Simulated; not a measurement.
bcc Ta, relaxed (plane waves) with several semilocal functionals. Each gives its own volume and its own bulk modulus:

```csv
level,V0 (Å³/atom),bulk modulus (GPa),ln V0,ln B0
LDA,17.215,220,2.8458,5.3936
PBEsol,17.660,208,2.8713,5.3375
PBE-D3(BJ),17.731,206,2.8753,5.3279
PBE,18.282,194,2.9059,5.2679
revPBE,18.517,188,2.9187,5.2364
RPBE,18.611,186,2.9238,5.2257
```

Q: Fit a straight line to ln B0 against ln V0. What does it predict for r²SCAN-D4, whose volume is 17.978 Å³/atom?

A: With x = ln V0 and y = ln B0: means 2.89013 and 5.29817; Σ(Δx Δy) = -0.0101, Σ(Δx²) = 0.00474, so the slope is -2.13. At x = 2.8891 the line gives y = 5.29817 + (-2.13) × (2.8891 − 2.89013) = 5.3004, or 200 GPa. The run with r²SCAN-D4 gives 203 GPa, +1.5 % from the line. The rows used scatter about it by up to 0.3 %, while the largest value lies 18 % above the smallest. For comparison, PBE's own equation of state has B′ = 3.9, the slope −d ln B/d ln V at a fixed functional.

Measured: 198 GPa (measured, corrected for temperature and zero-point phonon effects, sources range from 194 to 203; as tabulated in Levämäki et al. (2014), arXiv:1402.3671).

The program's density-functional and Hartree–Fock values are scalar-relativistic unless marked +SOC, with PAW data made under PBE.

The program is a quantum-chemistry and plane-wave code.
